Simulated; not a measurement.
**Al2H2 (triplet): correlated methods under varied settings at scale of all distances = 0.871**

Aim: run Al2H2 (triplet) at one geometry under a spread of methods and options, and see what each costs and gives.

The runs use an electronic-structure code, Gaussian basis; the settings change from run to run.

17 further runs of the same task are left out: 12 that didn't finish, 5 set aside as unsound or not needed.

### 1 The geometry

The geometry derives from a PBE0/def2-TZVP stationary point (not a proven minimum). All distances are scaled together.

4 atoms, charge 0, spin multiplicity 3.

Atoms are counted from 1 here; the program's logs count them from 0.

Bond lengths: Al1–Al2 2.217 Å, Al1–H3 1.384 Å, Al1–H4 1.384 Å. Angles: Al2–Al1–H3 116.8°, Al2–Al1–H4 116.8°, H3–Al1–H4 126.5°.

Geometry (Å):

```xyz
4
charge 0, multiplicity 3
Al    0.0000    0.0000   -1.0460
Al    0.0000    0.0000    1.1707
H     0.0000    1.2354   -1.6692
H     0.0000   -1.2354   -1.6692
```

### 2 BCCD(T) on ROHF/STO-3G

Input file in.yaml:

```yaml
crystal:
  periodic: [false, false, false]
  atoms:
    - {symbol: Al, position_ang: [0.000000, 0.000000, -1.046034]}
    - {symbol: Al, position_ang: [0.000000, 0.000000, 1.170748]}
    - {symbol: H, position_ang: [0.000000, 1.235426, -1.669235]}
    - {symbol: H, position_ang: [0.000000, -1.235426, -1.669235]}
basis:
  gaussian: {orbitals: STO-3G}
magnetization: {spin_polarized: false, initial_magnetization: 2}
correlation: {method: bccd_t, electrons: valence, diis_vectors: 2}
```

Run with:

```bash
$ dft run in.yaml --threads 1 --pin off --events-out ev --progress --plain --max-ram 2393MiB
```

Output, shortened:

```text
Functional definition: HF
  name "HF"
  cite "Fock, Z. Phys. 61, 126 (1930) doi:10.1007/BF01340294"
  parent pbe
[...]
210 factors; integrals over basis functions are off by at most 1.4e-4 eV
[...]
mean field -13034.39882068 eV, -479.0053216273 hartree, gradient 1.5e-6 eV, S^2 2.000000; 6 other end points of the search recorded, 0 dependent functions left out
[...]
determinant -13034.39882068 eV, -479.0053216273 hartree, with singles and doubles -13036.12527260 eV, -479.0687675651 hartree
determinant -13033.59799440 eV, -478.9758918043 hartree, with singles and doubles -13034.92803600 eV, -479.0247699315 hartree
10 core orbitals not correlated: weight in the atoms' cores, before any rotation towards them, 0.999 or more for the frozen orbitals, at most 0.000 for the correlated occupied ones
reference -13034.39882068 eV, -479.0053216273 hartree; 5, 3 occupied and 5, 7 virtual orbitals, 210 factors
second order -1.10458704 eV of doubles, -0.01917970 eV of singles
cycle   1  -1.73552142 eV  change   -9.1e-3 eV  update   1.1e-2
[...]
cycle  12  -1.72946972 eV  change    1.0e-6 eV  update   2.1e-6
perturbative correction -0.02557437 eV, -0.0009398409 hartree
Total energy: -13036.15386478 eV, -479.0698183081 hartree
```

It took 0.51 s on 1 thread of Arm Neoverse V1, shared host.

From the report: correlation -1.7550 eV; largest double amplitude 0.12.

### 3 CCSD on ROHF/def2-SVP

in.yaml, as its differences from that of step 2:

```diff
@@ -8,4 +8,5 @@
 basis:
-  gaussian: {orbitals: STO-3G}
+  gaussian: {orbitals: def2-SVP}
 magnetization: {spin_polarized: false, initial_magnetization: 2}
-correlation: {method: bccd_t, electrons: valence, diis_vectors: 2}
+correlation: {method: ccsd, electrons: outside_noble_gas}
+scf: {lower_state_search: light}
```

Same command.

Output, shortened:

```text
Functional definition: HF
  name "HF"
  cite "Fock, Z. Phys. 61, 126 (1930) doi:10.1007/BF01340294"
  parent pbe
[...]
418 factors; integrals over basis functions are off by at most 1.0e-3 eV
[...]
mean field -13189.98264467 eV, -484.7229217001 hartree, gradient 8.9e-6 eV, S^2 2.000000; 7 other end points of the search recorded, 0 dependent functions left out
[...]
determinant -13189.98264467 eV, -484.7229217001 hartree, with singles and doubles -13193.60120306 eV, -484.8559012682 hartree
determinant -13189.20746852 eV, -484.6944345023 hartree, with singles and doubles -13192.68283748 eV, -484.8221519557 hartree
determinant -13188.23026423 eV, -484.6585229069 hartree, with singles and doubles -13192.04865906 eV, -484.7988463289 hartree
10 core orbitals not correlated: weight in the atoms' cores, before any rotation towards them, 1.000 or more for the frozen orbitals, at most 0.000 for the correlated occupied ones
reference -13189.98264467 eV, -484.7229217001 hartree; 5, 3 occupied and 31, 33 virtual orbitals, 418 factors
second order -2.72929344 eV of doubles, -0.03484255 eV of singles
cycle   1  -3.61866981 eV  change   -1.1e-4 eV  update   8.4e-4
[...]
cycle   7  -3.61870098 eV  change   -7.8e-6 eV  update   4.3e-6
Total energy: -13193.60134565 eV, -484.8559065084 hartree
```

Wall time 1.9 s (1 thread of Arm Neoverse V1, shared host).

From the report: correlation -3.6187 eV; T1 0.032; largest double amplitude 0.07.

### 4 HF/6-31G*

in.yaml, as its differences from that of step 3:

```diff
@@ -8,5 +8,5 @@
 basis:
-  gaussian: {orbitals: def2-SVP}
+  gaussian: {orbitals: "6-31G*"}
 magnetization: {spin_polarized: false, initial_magnetization: 2}
-correlation: {method: ccsd, electrons: outside_noble_gas}
-scf: {lower_state_search: light}
+hamiltonian: {xc: hf}
+output: {orbitals: {seedname: orbitals}}
```

The command is unchanged.

Output:

```text
Functional definition: HF
  name "HF"
  cite "Fock, Z. Phys. 61, 126 (1930) doi:10.1007/BF01340294"
  parent pbe
  exchange = exact_x
  correlation = 0
394 factors; integrals over basis functions are off by at most 1.2e-3 eV
mean field evaluation 1: about -13192.5061 eV, gradient 8.3e0 eV
mean field evaluation 2: about -13192.5261 eV, gradient 8.3e0 eV
mean field evaluation 4: about -13193.4049 eV, gradient 1.1e0 eV
mean field evaluation 8: about -13193.4622 eV, gradient 3.8e-1 eV
mean field evaluation 16: about -13143.9735 eV, gradient 1.1e2 eV
mean field evaluation 32: about -13192.7152 eV, gradient 2.4e-1 eV
mean field evaluation 64: about -13193.4419 eV, gradient 6.1e-1 eV
mean field -13193.47384637 eV, -484.8512209964 hartree, gradient 2.7e-5 eV, S^2 2.000000; 3 other end points of the search recorded, 0 dependent functions left out
reference -13193.47384637 eV, -484.8512209964 hartree; 15, 13 occupied and 27, 29 virtual orbitals, 394 factors
Total energy: -13193.47384637 eV, -484.8512209964 hartree
```

It took 0.39 s on 1 thread of Arm Neoverse V1, shared host.

### 5 CCSD/STO-3G

in.yaml, as its differences from that of step 4:

```diff
@@ -8,5 +8,6 @@
 basis:
-  gaussian: {orbitals: "6-31G*"}
+  gaussian: {orbitals: STO-3G, fitting: {mean_field: def2-universal-jkfit}}
 magnetization: {spin_polarized: false, initial_magnetization: 2}
-hamiltonian: {xc: hf}
-output: {orbitals: {seedname: orbitals}}
+hamiltonian: {xc: {name: r2SCAN}}
+correlation: {method: ccsd, electrons: all}
+output: {forces: true}
```

Same command.

Output, shortened:

```text
Functional definition: r2SCAN
  name "r2SCAN"
  cite "Furness, Kaplan, Ning, Perdew & Sun, J. Phys. Chem. Lett. 11, 8208 (2020) doi:10.1021/acs.jpclett.0c02405"
  cite "Furness, Kaplan, Ning, Perdew & Sun, J. Phys. Chem. Lett. 11, 9248 (2020) doi:10.1021/acs.jpclett.0c03077"
  parent r2scan
[...]
292 factors; integrals over basis functions are off by at most 7.0e-3 eV
[...]
mean field -13060.04847978 eV, -479.9479292130 hartree, gradient 2.3e-6 eV, S^2 2.000000; 2 other end points of the search recorded, 0 dependent functions left out
[...]
reference -13034.06776273 eV, -478.9931554720 hartree; 15, 13 occupied and 5, 7 virtual orbitals, 292 factors
second order -1.71568607 eV of doubles, -0.26374720 eV of singles
cycle   1  -2.22983857 eV  change   -2.6e-1 eV  update   5.7e-2
[...]
cycle  12  -2.42631472 eV  change   -3.2e-7 eV  update   3.0e-7
[...]
Total energy: -13036.49407745 eV, -479.0823208932 hartree
Atom 0 at     0.000000     0.000000    -1.046034 Å, force     0.000000     0.000000     2.964130 eV/Å
Atom 1 at     0.000000     0.000000     1.170748 Å, force    -0.000000     0.000000     0.802446 eV/Å
Atom 2 at     0.000000     1.235426    -1.669235 Å, force    -0.000000     3.000525    -1.883288 eV/Å
Atom 3 at     0.000000    -1.235426    -1.669235 Å, force    -0.000000    -3.000525    -1.883288 eV/Å
Dipole moment:     0.000000    -0.000000     0.566917 e Å
```

It took 3.9 s on 1 thread of Arm Neoverse V1, shared host.

From the report: correlation -2.4263 eV; T1 0.012; largest double amplitude 0.11. The orbitals are Kohn-Sham ones, so correlation energy and T1 don't compare with those on Hartree-Fock orbitals.

### 6 CCSDT(Q)/B on UHF/6-31G

Input file in.yaml:

```yaml
crystal:
  periodic: [false, false, false]
  atoms:
    - {symbol: Al, position_ang: [0.000000, 0.000000, -1.046034]}
    - {symbol: Al, position_ang: [0.000000, 0.000000, 1.170748]}
    - {symbol: H, position_ang: [0.000000, 1.235426, -1.669235]}
    - {symbol: H, position_ang: [0.000000, -1.235426, -1.669235]}
basis:
  gaussian: {orbitals: 6-31G}
magnetization: {spin_polarized: true, initial_magnetization: 2}
hamiltonian: {pseudopotentials: {relativity: scalar}}
correlation: {method: ccsdt_q_b, electrons: outside_noble_gas}
accuracy: high
```

Launched as before.

Output, shortened:

```text
Functional definition: HF
  name "HF"
  cite "Fock, Z. Phys. 61, 126 (1930) doi:10.1007/BF01340294"
  parent pbe
[...]
661 factors; integrals over basis functions are off by at most 3.0e-9 eV
[...]
mean field -13214.26511162 eV, -485.6152859015 hartree, gradient 7.1e-8 eV, S^2 2.004116; 8 other end points of the search recorded, 0 dependent functions left out
determinant -13214.26511162 eV, -485.6152859015 hartree, with singles and doubles -13216.27525377 eV, -485.6891572631 hartree
determinant -13213.45699983 eV, -485.5855883409 hartree, with singles and doubles -13215.24815736 eV, -485.6514121662 hartree
determinant -13212.58503482 eV, -485.5535442177 hartree, with singles and doubles -13214.60032476 eV, -485.6276047573 hartree
determinant -13210.86808364 eV, -485.4904474258 hartree, with singles and doubles -13213.21483648 eV, -485.5766890021 hartree
10 core orbitals not correlated: weight in the atoms' cores, before any rotation towards them, 1.000 or more for the frozen orbitals, at most 0.000 for the correlated occupied ones
reference -13214.26511162 eV, -485.6152859015 hartree; 5, 3 occupied and 15, 17 virtual orbitals, 661 factors
second order -1.38701009 eV of doubles, -0.00000000 eV of singles
cycle   1  -1.76410150 eV  change   -3.8e-1 eV  update   6.8e-2
[...]
cycle  24  -2.06908296 eV  change  -6.4e-10 eV  update  8.1e-10
perturbative correction -0.00178585 eV, -0.0000656287 hartree
Total energy: -13216.33598043 eV, -485.6913889265 hartree
Relativity: scalar
```

It took 4.4 s on 1 thread of Arm Neoverse V1, shared host.

From the report: ⟨S²⟩ of the determinant 2.004 (pure triplet: 2.00); correlation -2.0709 eV; T1 0.032; largest double amplitude 0.08.

### 7 BCCD(T)/6-31G

Input file in.yaml:

```yaml
crystal:
  periodic: [false, false, false]
  atoms:
    - {symbol: Al, position_ang: [0.000000, 0.000000, -1.046034]}
    - {symbol: Al, position_ang: [0.000000, 0.000000, 1.170748]}
    - {symbol: H, position_ang: [0.000000, 1.235426, -1.669235]}
    - {symbol: H, position_ang: [0.000000, -1.235426, -1.669235]}
basis:
  gaussian: {orbitals: 6-31G}
magnetization: {spin_polarized: false, initial_magnetization: 2}
hamiltonian: {xc: {name: r2SCAN}}
correlation: {method: bccd_t, electrons: outside_noble_gas}
```

The command is unchanged.

Output, shortened:

```text
Functional definition: r2SCAN
  name "r2SCAN"
  cite "Furness, Kaplan, Ning, Perdew & Sun, J. Phys. Chem. Lett. 11, 8208 (2020) doi:10.1021/acs.jpclett.0c02405"
  cite "Furness, Kaplan, Ning, Perdew & Sun, J. Phys. Chem. Lett. 11, 9248 (2020) doi:10.1021/acs.jpclett.0c03077"
  parent r2scan
[...]
340 factors; integrals over basis functions are off by at most 1.2e-4 eV
[...]
mean field -13219.70234648 eV, -485.8151005972 hartree, gradient 8.6e-6 eV, S^2 2.000000; 6 other end points of the search recorded, 0 dependent functions left out
[...]
10 core orbitals not correlated: weight in the atoms' cores, before any rotation towards them, 1.000 or more for the frozen orbitals, at most 0.000 for the correlated occupied ones
reference -13192.37838645 eV, -484.8109635867 hartree; 5, 3 occupied and 15, 17 virtual orbitals, 340 factors
second order -1.55191484 eV of doubles, -0.14510461 eV of singles
cycle   1  -2.06511532 eV  change   -3.7e-1 eV  update   5.9e-2
[...]
cycle  10  -2.24757261 eV  change   -4.9e-6 eV  update   9.3e-6
perturbative correction -0.04087344 eV, -0.0015020713 hartree
Total energy: -13194.66683250 eV, -484.8950624279 hartree
```

Wall time 7 s (1 thread of Arm Neoverse V1, shared host).

From the report: correlation -2.2884 eV; largest double amplitude 0.08.

### 8 All runs side by side

Where basis and cores are those of an earlier FCI/6-31G run (-13194.7465 eV), and the state is the same kind, the miss against it is given.

```
                                   level         correlated  functions  energy (eV)  from FCI (meV)    time
                  BCCD(T) on ROHF/STO-3G            valence         20  -13036.1539                  0.51 s
                   CCSD on ROHF/def2-SVP  outside noble gas         46  -13193.6013                   1.9 s
                               HF/6-31G*                            42  -13193.4738                  0.39 s
        CCSD/STO-3G (on r2SCAN orbitals)                all         20  -13036.4941                   3.9 s
CCSDT(Q)/B on UHF/6-31G (relativity set)  outside noble gas         30  -13216.3360                   4.4 s
      BCCD(T)/6-31G (on r2SCAN orbitals)  outside noble gas         30  -13194.6668            79.7     7 s
```

### 9 What came out

```
quantity                                    value
    runs                                        6
quickest                        HF/6-31G*, 0.39 s
 slowest  BCCD(T)/6-31G (on r2SCAN orbitals), 7 s
```

Total energies in different bases, with other cores or another treatment of relativity can't be set against each other. BCCD(T)/6-31G (on r2SCAN orbitals) took 18 times as long as HF/6-31G*; the jobs differ in more than the method. Cores frozen from Kohn-Sham orbitals shift the total energy.
